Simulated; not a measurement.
# BeBH3 (singlet): PBE, r2SCAN, PBE0, B3LYP, wB97M-V, B2PLYP, RPA-PBE over vertical spin and charge gaps, 6-31G

How well do these functionals follow the top wave-function level for BeBH3 (singlet) over vertical spin and charge gaps?

Method: 6-31G, all electrons in the functionals, frozen cores in the correlation of double hybrids and RPA; program: unnamed code, Gaussian basis.

Plan: PBE, r2SCAN, PBE0, B3LYP, wB97M-V, B2PLYP, RPA-PBE, at charge 0, singlet; charge 0, triplet; charge 1, doublet.

17 further runs of the same task are left out: 6 for a known fault of the program, 4 that didn't finish, 7 set aside as unsound or not needed. Runs told in other sessions of the task aren't counted.

### 1 The system

The geometry is a PBE0/def2-TZVP stationary point (not a proven minimum).

5 atoms, charge 0, spin multiplicity 1.

Atoms are counted from 1 here; the program's logs count them from 0.

Bond lengths: B1–Be2 1.873 Å, B1–H3 1.202 Å, B1–H4 1.202 Å, Be2–H5 1.341 Å. Angles: Be2–B1–H3 123.4°, Be2–B1–H4 123.4°, H3–B1–H4 113.2°, B1–Be2–H5 180.0°.

No dispersion term is added; wB97M-V holds VV10 nonlocal correlation. B3LYP takes the VWN-RPA correlation.

The geometry shown and the zero of energy belong to the point charge 0, singlet. The yardstick, FCI, and other wave-function levels (R restricted, U unrestricted, valence and pair active spaces) come from earlier runs.

### 2 PBE, charge 0, singlet

in.yaml

```yaml
crystal:
  periodic: [false, false, false]
  atoms:
    - {symbol: B, position_ang: [0.000000, 0.000000, 0.822294]}
    - {symbol: Be, position_ang: [0.000000, 0.000000, -1.050867]}
    - {symbol: H, position_ang: [0.000000, 1.003181, 1.484150]}
    - {symbol: H, position_ang: [0.000000, -1.003180, 1.484150]}
    - {symbol: H, position_ang: [0.000000, 0.000000, -2.392096]}
basis:
  gaussian: {orbitals: 6-31G}
hamiltonian: {xc: {name: PBE}}
output: {orbitals: {seedname: orbitals}}
```

The run is started by

```sh
> dft run in.yaml --threads 1 --pin off --events-out ev --progress --plain --max-ram 2393MiB
```

Output:

```text
Functional definition: PBE
  name "PBE"
  cite "Perdew, Burke & Ernzerhof, Phys. Rev. Lett. 77, 3865 (1996) doi:10.1103/PhysRevLett.77.3865"
  parent pbe
  parameter kappa = 0.804
  parameter beta = 0.06672455060314922
  exchange = pbe_x(kappa = kappa, mu = beta*pi^2/3)
  correlation = pbe_c(beta = beta)
347 factors; integrals over basis functions are off by at most 2.5e-4 eV
mean field evaluation 1: about -1120.1831 eV, gradient 1.8e1 eV
mean field evaluation 2: about -1120.6568 eV, gradient 1.4e1 eV
mean field evaluation 4: about -1121.4513 eV, gradient 2.4e-1 eV
mean field evaluation 8: about -1121.4337 eV, gradient 6.6e-3 eV
mean field -1121.43369582 eV, -41.2119281863 hartree, gradient 6.9e-6 eV, S^2 0.000000; 0 other end points of the search recorded, 0 dependent functions left out
reference -1121.43372462 eV, -41.2119292448 hartree; 6, 6 occupied and 18, 18 virtual orbitals, 347 factors
Total energy: -1121.43372462 eV, -41.2119292448 hartree
```

It took 0.36 s on 1 thread of Arm Neoverse V1, shared host.

### 3 PBE, charge 0, triplet

Changes to in.yaml since step 2:

```diff
@@ -10,2 +10,3 @@
   gaussian: {orbitals: 6-31G}
+magnetization: {spin_polarized: true, initial_magnetization: 2}
 hamiltonian: {xc: {name: PBE}}
```

Same command.

Output:

```text
Functional definition: PBE
  name "PBE"
  cite "Perdew, Burke & Ernzerhof, Phys. Rev. Lett. 77, 3865 (1996) doi:10.1103/PhysRevLett.77.3865"
  parent pbe
  parameter kappa = 0.804
  parameter beta = 0.06672455060314922
  exchange = pbe_x(kappa = kappa, mu = beta*pi^2/3)
  correlation = pbe_c(beta = beta)
347 factors; integrals over basis functions are off by at most 2.5e-4 eV
mean field evaluation 1: about -1117.5236 eV, gradient 1.4e1 eV
mean field evaluation 2: about -1115.3860 eV, gradient 2.0e1 eV
mean field evaluation 4: about -1119.2722 eV, gradient 1.4e0 eV
mean field evaluation 8: about -1119.2845 eV, gradient 3.0e-2 eV
mean field -1119.28455399 eV, -41.1329486808 hartree, gradient 4.4e-5 eV, S^2 2.002705; 0 other end points of the search recorded, 0 dependent functions left out
reference -1119.28458496 eV, -41.1329498191 hartree; 7, 5 occupied and 17, 19 virtual orbitals, 347 factors
Total energy: -1119.28458496 eV, -41.1329498191 hartree
```

Wall time 0.57 s (1 thread of Arm Neoverse V1, shared host).

From the report: ⟨S²⟩ of the determinant 2.003 (pure triplet: 2.00).

From charge 0, singlet: +49.6 kcal/mol.

### 4 PBE, charge 1, doublet

Changes to in.yaml since step 3:

```diff
@@ -10,3 +10,4 @@
   gaussian: {orbitals: 6-31G}
-magnetization: {spin_polarized: true, initial_magnetization: 2}
+total_charge: 1
+magnetization: {spin_polarized: true, initial_magnetization: 1}
 hamiltonian: {xc: {name: PBE}}
```

Same command.

Output:

```text
Functional definition: PBE
  name "PBE"
  cite "Perdew, Burke & Ernzerhof, Phys. Rev. Lett. 77, 3865 (1996) doi:10.1103/PhysRevLett.77.3865"
  parent pbe
  parameter kappa = 0.804
  parameter beta = 0.06672455060314922
  exchange = pbe_x(kappa = kappa, mu = beta*pi^2/3)
  correlation = pbe_c(beta = beta)
347 factors; integrals over basis functions are off by at most 2.5e-4 eV
mean field evaluation 1: about -1105.2589 eV, gradient 2.2e1 eV
mean field evaluation 2: about -1088.7565 eV, gradient 4.2e1 eV
mean field evaluation 4: about -1111.2398 eV, gradient 3.3e0 eV
mean field evaluation 8: about -1111.3597 eV, gradient 1.2e-1 eV
mean field evaluation 16: about -1108.4148 eV, gradient 7.9e0 eV
mean field -1111.35987210 eV, -40.8417219928 hartree, gradient 8.8e-5 eV, S^2 0.752543; 1 other end points of the search recorded, 0 dependent functions left out
reference -1111.35989835 eV, -40.8417229577 hartree; 6, 5 occupied and 18, 19 virtual orbitals, 347 factors
Total energy: -1111.35989835 eV, -40.8417229577 hartree
```

Wall time 0.81 s (1 thread of Arm Neoverse V1, shared host).

From the report: ⟨S²⟩ of the determinant 0.753 (pure doublet: 0.75).

From charge 0, singlet: +232.3 kcal/mol.

### 5 r2SCAN, charge 0, singlet

Changes to in.yaml since step 4:

```diff
@@ -10,5 +10,3 @@
   gaussian: {orbitals: 6-31G}
-total_charge: 1
-magnetization: {spin_polarized: true, initial_magnetization: 1}
-hamiltonian: {xc: {name: PBE}}
-output: {orbitals: {seedname: orbitals}}
+hamiltonian: {xc: {name: r2SCAN}}
+output: {forces: true}
```

The command is unchanged.

Output, cut to the lines that bear on the results:

```text
Functional definition: r2SCAN
  name "r2SCAN"
  cite "Furness, Kaplan, Ning, Perdew & Sun, J. Phys. Chem. Lett. 11, 8208 (2020) doi:10.1021/acs.jpclett.0c02405"
  cite "Furness, Kaplan, Ning, Perdew & Sun, J. Phys. Chem. Lett. 11, 9248 (2020) doi:10.1021/acs.jpclett.0c03077"
  parent r2scan
[...]
347 factors; integrals over basis functions are off by at most 2.5e-4 eV
[...]
mean field -1122.85169305 eV, -41.2640386234 hartree, gradient 4.5e-6 eV, S^2 0.000000; 0 other end points of the search recorded, 0 dependent functions left out
[...]
reference -1122.85170103 eV, -41.2640389167 hartree; 6, 6 occupied and 18, 18 virtual orbitals, 347 factors
Total energy: -1122.85170103 eV, -41.2640389167 hartree
Atom 0 at     0.000000     0.000000     0.822294 Å, force     0.000000     0.000000    -0.082586 eV/Å
Atom 1 at     0.000000     0.000000    -1.050867 Å, force    -0.000000    -0.000000     0.005906 eV/Å
Atom 2 at     0.000000     1.003181     1.484150 Å, force     0.000000     0.072598     0.070239 eV/Å
Atom 3 at     0.000000    -1.003180     1.484150 Å, force     0.000000    -0.072598     0.070239 eV/Å
Atom 4 at     0.000000     0.000000    -2.392096 Å, force     0.000000    -0.000000    -0.063798 eV/Å
Dipole moment:     0.000000    -0.000000     0.075374 e Å
```

It took 0.96 s on 1 thread of Arm Neoverse V1, shared host.

### 6 r2SCAN, charge 0, triplet

Changes to in.yaml since step 5:

```diff
@@ -10,3 +10,3 @@
   gaussian: {orbitals: 6-31G}
+magnetization: {spin_polarized: true, initial_magnetization: 2}
 hamiltonian: {xc: {name: r2SCAN}}
-output: {forces: true}
```

Same command.

Output:

```text
Functional definition: r2SCAN
  name "r2SCAN"
  cite "Furness, Kaplan, Ning, Perdew & Sun, J. Phys. Chem. Lett. 11, 8208 (2020) doi:10.1021/acs.jpclett.0c02405"
  cite "Furness, Kaplan, Ning, Perdew & Sun, J. Phys. Chem. Lett. 11, 9248 (2020) doi:10.1021/acs.jpclett.0c03077"
  parent r2scan
  parameter k0 = 0.174
  parameter k1 = 0.065
  parameter a1 = 4.9479
  exchange = r2scan_x(k0 = k0, k1 = k1, a1 = a1)
  correlation = r2scan_c
347 factors; integrals over basis functions are off by at most 2.5e-4 eV
mean field evaluation 1: about -1119.4997 eV, gradient 1.2e1 eV
mean field evaluation 2: about -1119.0192 eV, gradient 1.3e1 eV
mean field evaluation 4: about -1120.8075 eV, gradient 5.5e-1 eV
mean field evaluation 8: about -1120.7980 eV, gradient 1.9e-2 eV
mean field evaluation 16: about -1120.7980 eV, gradient 1.8e-5 eV
mean field -1120.79795786 eV, -41.1885652472 hartree, gradient 1.8e-5 eV, S^2 2.005155; 0 other end points of the search recorded, 0 dependent functions left out
reference -1120.79796773 eV, -41.1885656097 hartree; 7, 5 occupied and 17, 19 virtual orbitals, 347 factors
Total energy: -1120.79796773 eV, -41.1885656097 hartree
```

It took 1.3 s on 1 thread of Arm Neoverse V1, shared host.

From the report: ⟨S²⟩ of the determinant 2.005 (pure triplet: 2.00).

From charge 0, singlet: +47.4 kcal/mol.

### 7 r2SCAN, charge 1, doublet

Changes to in.yaml since step 6:

```diff
@@ -10,3 +10,4 @@
   gaussian: {orbitals: 6-31G}
-magnetization: {spin_polarized: true, initial_magnetization: 2}
+total_charge: 1
+magnetization: {spin_polarized: true, initial_magnetization: 1}
 hamiltonian: {xc: {name: r2SCAN}}
```

Same command.

Output:

```text
Functional definition: r2SCAN
  name "r2SCAN"
  cite "Furness, Kaplan, Ning, Perdew & Sun, J. Phys. Chem. Lett. 11, 8208 (2020) doi:10.1021/acs.jpclett.0c02405"
  cite "Furness, Kaplan, Ning, Perdew & Sun, J. Phys. Chem. Lett. 11, 9248 (2020) doi:10.1021/acs.jpclett.0c03077"
  parent r2scan
  parameter k0 = 0.174
  parameter k1 = 0.065
  parameter a1 = 4.9479
  exchange = r2scan_x(k0 = k0, k1 = k1, a1 = a1)
  correlation = r2scan_c
347 factors; integrals over basis functions are off by at most 2.5e-4 eV
mean field evaluation 1: about -1107.9776 eV, gradient 2.0e1 eV
mean field evaluation 2: about -1100.8164 eV, gradient 3.0e1 eV
mean field evaluation 4: about -1112.6461 eV, gradient 2.7e0 eV
mean field evaluation 8: about -1112.7138 eV, gradient 9.4e-2 eV
mean field evaluation 16: about -1110.4226 eV, gradient 8.2e0 eV
mean field -1112.71395289 eV, -40.8914835441 hartree, gradient 3.7e-5 eV, S^2 0.756686; 1 other end points of the search recorded, 0 dependent functions left out
reference -1112.71396165 eV, -40.8914838661 hartree; 6, 5 occupied and 18, 19 virtual orbitals, 347 factors
Total energy: -1112.71396165 eV, -40.8914838661 hartree
```

Wall time 1.6 s (1 thread of Arm Neoverse V1, shared host).

From the report: ⟨S²⟩ of the determinant 0.757 (pure doublet: 0.75).

From charge 0, singlet: +233.8 kcal/mol.

### 8 PBE0, charge 0, singlet

Changes to in.yaml since step 7:

```diff
@@ -10,4 +10,3 @@
   gaussian: {orbitals: 6-31G}
-total_charge: 1
-magnetization: {spin_polarized: true, initial_magnetization: 1}
-hamiltonian: {xc: {name: r2SCAN}}
+hamiltonian: {xc: {name: PBE0}}
+output: {forces: true, orbitals: {seedname: orbitals}}
```

Same command.

Output, cut to the lines that bear on the results:

```text
Functional definition: PBE0
  name "PBE0"
  cite "Adamo & Barone, J. Chem. Phys. 110, 6158 (1999) doi:10.1063/1.478522"
  cite "Perdew, Burke & Ernzerhof, Phys. Rev. Lett. 77, 3865 (1996) doi:10.1103/PhysRevLett.77.3865"
  parent pbe
[...]
347 factors; integrals over basis functions are off by at most 2.5e-4 eV
[...]
mean field -1121.97169431 eV, -41.2316992663 hartree, gradient 3.3e-5 eV, S^2 0.000000; 0 other end points of the search recorded, 0 dependent functions left out
[...]
reference -1121.97171610 eV, -41.2317000669 hartree; 6, 6 occupied and 18, 18 virtual orbitals, 347 factors
Total energy: -1121.97171610 eV, -41.2317000669 hartree
Atom 0 at     0.000000     0.000000     0.822294 Å, force    -0.000000    -0.000000    -0.055648 eV/Å
Atom 1 at     0.000000     0.000000    -1.050867 Å, force     0.000000    -0.000000     0.026213 eV/Å
Atom 2 at     0.000000     1.003181     1.484150 Å, force     0.000000     0.077909     0.044058 eV/Å
Atom 3 at     0.000000    -1.003180     1.484150 Å, force     0.000000    -0.077909     0.044058 eV/Å
Atom 4 at     0.000000     0.000000    -2.392096 Å, force     0.000000     0.000000    -0.058680 eV/Å
Dipole moment:     0.000000    -0.000000     0.070717 e Å
```

Wall time 0.45 s (1 thread of Arm Neoverse V1, shared host).

### 9 PBE0, charge 0, triplet

Changes to in.yaml since step 8:

```diff
@@ -10,3 +10,4 @@
   gaussian: {orbitals: 6-31G}
+magnetization: {spin_polarized: true, initial_magnetization: 2}
 hamiltonian: {xc: {name: PBE0}}
-output: {forces: true, orbitals: {seedname: orbitals}}
+output: {orbitals: {seedname: orbitals}}
```

Launched as before.

Output:

```text
Functional definition: PBE0
  name "PBE0"
  cite "Adamo & Barone, J. Chem. Phys. 110, 6158 (1999) doi:10.1063/1.478522"
  cite "Perdew, Burke & Ernzerhof, Phys. Rev. Lett. 77, 3865 (1996) doi:10.1103/PhysRevLett.77.3865"
  parent pbe
  parameter a = 0.25
  parameter kappa = 0.804
  parameter beta = 0.06672455060314922
  exchange = (1 - a)*pbe_x(kappa = kappa, mu = beta*pi^2/3) + a*exact_x
  correlation = pbe_c(beta = beta)
347 factors; integrals over basis functions are off by at most 2.5e-4 eV
mean field evaluation 1: about -1118.4741 eV, gradient 1.1e1 eV
mean field evaluation 2: about -1118.6304 eV, gradient 1.0e1 eV
mean field evaluation 4: about -1119.6873 eV, gradient 2.6e-1 eV
mean field evaluation 8: about -1119.6785 eV, gradient 1.0e-2 eV
mean field evaluation 16: about -1119.6785 eV, gradient 2.0e-5 eV
mean field -1119.67849446 eV, -41.1474257260 hartree, gradient 2.0e-5 eV, S^2 2.002644; 0 other end points of the search recorded, 0 dependent functions left out
reference -1119.67851786 eV, -41.1474265859 hartree; 7, 5 occupied and 17, 19 virtual orbitals, 347 factors
Total energy: -1119.67851786 eV, -41.1474265859 hartree
```

Wall time 0.6 s (1 thread of Arm Neoverse V1, shared host).

From the report: ⟨S²⟩ of the determinant 2.003 (pure triplet: 2.00).

From charge 0, singlet: +52.9 kcal/mol.

### 10 PBE0, charge 1, doublet

Changes to in.yaml since step 9:

```diff
@@ -10,3 +10,4 @@
   gaussian: {orbitals: 6-31G}
-magnetization: {spin_polarized: true, initial_magnetization: 2}
+total_charge: 1
+magnetization: {spin_polarized: true, initial_magnetization: 1}
 hamiltonian: {xc: {name: PBE0}}
```

The command is unchanged.

Output:

```text
Functional definition: PBE0
  name "PBE0"
  cite "Adamo & Barone, J. Chem. Phys. 110, 6158 (1999) doi:10.1063/1.478522"
  cite "Perdew, Burke & Ernzerhof, Phys. Rev. Lett. 77, 3865 (1996) doi:10.1103/PhysRevLett.77.3865"
  parent pbe
  parameter a = 0.25
  parameter kappa = 0.804
  parameter beta = 0.06672455060314922
  exchange = (1 - a)*pbe_x(kappa = kappa, mu = beta*pi^2/3) + a*exact_x
  correlation = pbe_c(beta = beta)
347 factors; integrals over basis functions are off by at most 2.5e-4 eV
mean field evaluation 1: about -1109.1409 eV, gradient 1.5e1 eV
mean field evaluation 2: about -1109.3759 eV, gradient 1.5e1 eV
mean field evaluation 4: about -1111.7206 eV, gradient 7.9e-1 eV
mean field evaluation 8: about -1111.7128 eV, gradient 2.2e-2 eV
mean field -1111.71284551 eV, -40.8546935264 hartree, gradient 3.6e-5 eV, S^2 0.755639; 0 other end points of the search recorded, 0 dependent functions left out
reference -1111.71286529 eV, -40.8546942533 hartree; 6, 5 occupied and 18, 19 virtual orbitals, 347 factors
Total energy: -1111.71286529 eV, -40.8546942533 hartree
```

Wall time 0.54 s (1 thread of Arm Neoverse V1, shared host).

From the report: ⟨S²⟩ of the determinant 0.756 (pure doublet: 0.75).

From charge 0, singlet: +236.6 kcal/mol.

### 11 B3LYP, charge 0, singlet

Changes to in.yaml since step 10:

```diff
@@ -10,5 +10,2 @@
   gaussian: {orbitals: 6-31G}
-total_charge: 1
-magnetization: {spin_polarized: true, initial_magnetization: 1}
-hamiltonian: {xc: {name: PBE0}}
-output: {orbitals: {seedname: orbitals}}
+hamiltonian: {xc: {name: B3LYP}}
```

The command is unchanged.

Output, cut to the lines that bear on the results:

```text
Functional definition: B3LYP
  name "B3LYP"
  cite "Stephens, Devlin, Chabalowski & Frisch, J. Phys. Chem. 98, 11623 (1994) doi:10.1021/j100096a001"
  cite "Becke, Phys. Rev. A 38, 3098 (1988) doi:10.1103/PhysRevA.38.3098"
  cite "Lee, Yang & Parr, Phys. Rev. B 37, 785 (1988) doi:10.1103/PhysRevB.37.785"
  cite "Vosko, Wilk & Nusair, Can. J. Phys. 58, 1200 (1980) doi:10.1139/p80-159"
[...]
347 factors; integrals over basis functions are off by at most 2.5e-4 eV
[...]
mean field -1124.46137937 eV, -41.3231935046 hartree, gradient 3.2e-5 eV, S^2 0.000000; 0 other end points of the search recorded, 0 dependent functions left out
reference -1124.46158392 eV, -41.3232010215 hartree; 6, 6 occupied and 18, 18 virtual orbitals, 347 factors
Total energy: -1124.46158392 eV, -41.3232010215 hartree
```

Run time: 0.36 s. Hardware: 1 thread of Arm Neoverse V1, shared host.

### 12 B3LYP, charge 0, triplet

Changes to in.yaml since step 11:

```diff
@@ -10,2 +10,3 @@
   gaussian: {orbitals: 6-31G}
+magnetization: {spin_polarized: true, initial_magnetization: 2}
 hamiltonian: {xc: {name: B3LYP}}
```

Launched as before.

Output, cut to the lines that bear on the results:

```text
Functional definition: B3LYP
  name "B3LYP"
  cite "Stephens, Devlin, Chabalowski & Frisch, J. Phys. Chem. 98, 11623 (1994) doi:10.1021/j100096a001"
  cite "Becke, Phys. Rev. A 38, 3098 (1988) doi:10.1103/PhysRevA.38.3098"
  cite "Lee, Yang & Parr, Phys. Rev. B 37, 785 (1988) doi:10.1103/PhysRevB.37.785"
  cite "Vosko, Wilk & Nusair, Can. J. Phys. 58, 1200 (1980) doi:10.1139/p80-159"
[...]
347 factors; integrals over basis functions are off by at most 2.5e-4 eV
[...]
mean field -1121.97339367 eV, -41.2317617165 hartree, gradient 8.8e-5 eV, S^2 2.001850; 0 other end points of the search recorded, 0 dependent functions left out
reference -1121.97359947 eV, -41.2317692794 hartree; 7, 5 occupied and 17, 19 virtual orbitals, 347 factors
Total energy: -1121.97359947 eV, -41.2317692794 hartree
```

It took 0.57 s on 1 thread of Arm Neoverse V1, shared host.

From the report: ⟨S²⟩ of the determinant 2.002 (pure triplet: 2.00).

From charge 0, singlet: +57.4 kcal/mol.

### 13 B3LYP, charge 1, doublet

Changes to in.yaml since step 12:

```diff
@@ -10,3 +10,4 @@
   gaussian: {orbitals: 6-31G}
-magnetization: {spin_polarized: true, initial_magnetization: 2}
+total_charge: 1
+magnetization: {spin_polarized: true, initial_magnetization: 1}
 hamiltonian: {xc: {name: B3LYP}}
```

Launched as before.

Output, cut to the lines that bear on the results:

```text
Functional definition: B3LYP
  name "B3LYP"
  cite "Stephens, Devlin, Chabalowski & Frisch, J. Phys. Chem. 98, 11623 (1994) doi:10.1021/j100096a001"
  cite "Becke, Phys. Rev. A 38, 3098 (1988) doi:10.1103/PhysRevA.38.3098"
  cite "Lee, Yang & Parr, Phys. Rev. B 37, 785 (1988) doi:10.1103/PhysRevB.37.785"
  cite "Vosko, Wilk & Nusair, Can. J. Phys. 58, 1200 (1980) doi:10.1139/p80-159"
[...]
347 factors; integrals over basis functions are off by at most 2.5e-4 eV
[...]
mean field -1114.16165264 eV, -40.9446855286 hartree, gradient 2.5e-5 eV, S^2 0.755259; 0 other end points of the search recorded, 0 dependent functions left out
reference -1114.16183881 eV, -40.9446923702 hartree; 6, 5 occupied and 18, 19 virtual orbitals, 347 factors
Total energy: -1114.16183881 eV, -40.9446923702 hartree
```

Run time: 0.6 s. Hardware: 1 thread of Arm Neoverse V1, shared host.

From the report: ⟨S²⟩ of the determinant 0.755 (pure doublet: 0.75).

From charge 0, singlet: +237.5 kcal/mol.

### 14 wB97M-V, charge 0, singlet

Changes to in.yaml since step 13:

```diff
@@ -10,4 +10,3 @@
   gaussian: {orbitals: 6-31G}
-total_charge: 1
-magnetization: {spin_polarized: true, initial_magnetization: 1}
-hamiltonian: {xc: {name: B3LYP}}
+hamiltonian: {xc: {name: wB97M-V}}
+output: {forces: true, orbitals: {seedname: orbitals}}
```

Same command.

Output, cut to the lines that bear on the results:

```text
Functional definition: wB97M-V
  name "wB97M-V"
  cite "Mardirossian & Head-Gordon, J. Chem. Phys. 144, 214110 (2016) doi:10.1063/1.4952647"
  cite "Becke, J. Chem. Phys. 107, 8554 (1997) doi:10.1063/1.475007"
  cite "Vydrov & Van Voorhis, J. Chem. Phys. 133, 244103 (2010) doi:10.1063/1.3521275"
  # Of w^i u^j: cxij and so on, Table III.
[...]
  gx(w, u) = 1 - cx + cx01*u + cx10*w
  gss(w, u) = css00 + css04*u^4 + css10*w + css20*w^2 + css43*w^4*u^3
  gos(w, u) = cos00 + cos10*w + (cos20 + cos21*u)*w^2 + (cos60 + cos61*u)*w^6
[...]
      + integral(e_c_pw_mod_opposite_spin*gos(b97_w_opposite, b97_u_opposite)) + vv10(b, c)
347 factors; integrals over basis functions are off by at most 2.5e-4 eV
124 factors; integrals over basis functions are off by at most 4.0e-5 eV
[...]
mean field -1122.96163297 eV, -41.2680788409 hartree, gradient 3.8e-5 eV, S^2 0.000000; 0 other end points of the search recorded, 0 dependent functions left out
[...]
reference -1122.96166670 eV, -41.2680800803 hartree; 6, 6 occupied and 18, 18 virtual orbitals, 347 factors
Total energy: -1122.96166670 eV, -41.2680800803 hartree
Atom 0 at     0.000000     0.000000     0.822294 Å, force     0.000000    -0.000000    -0.033642 eV/Å
Atom 1 at     0.000000     0.000000    -1.050867 Å, force     0.000000    -0.000000    -0.022767 eV/Å
Atom 2 at     0.000000     1.003181     1.484150 Å, force    -0.000000    -0.016969    -0.025276 eV/Å
Atom 3 at     0.000000    -1.003180     1.484150 Å, force    -0.000000     0.016969    -0.025276 eV/Å
Atom 4 at     0.000000     0.000000    -2.392096 Å, force    -0.000000     0.000000     0.106960 eV/Å
Dipole moment:     0.000000    -0.000000     0.063111 e Å
```

Wall time 2 s (1 thread of Arm Neoverse V1, shared host).

(Continued in part 2 of 2.)
